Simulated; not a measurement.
**Enthalpy of formation of some silicides**

Method: r²SCAN+rVV10 in the unnamed code (PAW). References are measured values at room or unstated temperature, uncorrected unless marked, so that the deviations hold thermal and zero-point effects besides the level's error.

Values in eV/atom.

| solid | reference | r²SCAN+rVV10 | deviation (eV/atom) |
|---|---|---|---|
| B20 (FeSi-type) FeSi | -0.400 | -0.303 | +0.097 |
| C11b WSi₂ | -0.283 | -0.333 | -0.050 |
| ZrSi₂ (Cmcm, No. 63) | -0.625 | -0.689 | -0.064 |
| A15 Mo₃Si | -0.324 | -0.341 | -0.017 |
| B20 (FeSi-type) CoSi | -0.511 | -0.517 | -0.006 |
| fluorite CoSi₂ | -0.362 | -0.426 | -0.064 |
| C11b MoSi₂ | -0.496 | -0.497 | -0.001 |
| B20 (FeSi-type) RuSi | -0.602 | -0.669 | -0.067 |

Over these 8 solids the mean deviation is -0.022 eV/atom, the mean absolute deviation 0.046 eV/atom (median 0.057 eV/atom), and the worst case B20 (FeSi-type) FeSi at +0.097 eV/atom; the value is too low in 7 of 8 cases.

Spin–orbit coupling is left out, also for the solids with elements from indium on (C11b WSi2); its size isn't shown.

Formation is from the elements' reference phases, gases as molecules.

Differences are worked out from the printed values.

The solid named is at each level's own relaxed cell; a reference phase can be a single point on another level's cell. Caveats: the relaxation could not lower the start's symmetry, so the cell can be a saddle point above a distorted one (ZrSi2). The unnamed code's density-functional and Hartree–Fock values are scalar-relativistic unless marked +SOC, with PAW data made under PBE.

Run without spin polarisation: B20 (FeSi-type) FeSi, C11b WSi2, ZrSi2, A15 Mo3Si, B20 (FeSi-type) CoSi, C11b MoSi2, B20 (FeSi-type) RuSi. Meta-GGAs and exact exchange favour moments, which can bear on FeSi, CoSi and fluorite CoSi2, also through the ferromagnetic Fe and Co that they are formed from.

Not in this set, of the silicides and borides with a reference value in our tables and a result at some level: 47 for no value at r²SCAN+rVV10 (not run, a failed fit, an unstable or unbound cell, or a value held back for tests); 17 for a reference of another kind, counted apart; 1 for a doubt noted on the run at r²SCAN+rVV10. These can be a level's best or worst cases. At least 8 more with a reference value are held back for tests. Solids without a released value at any level aren't counted. Sums of energies from LAMMPS, tight-binding programs and other DFT programs aren't taken. Layered and molecular crystals are counted apart.

References as tabulated in Wang et al. (2021), doi:10.1038/s41598-021-94550-5; the CRC Handbook.

The unnamed code is an electronic-structure program.
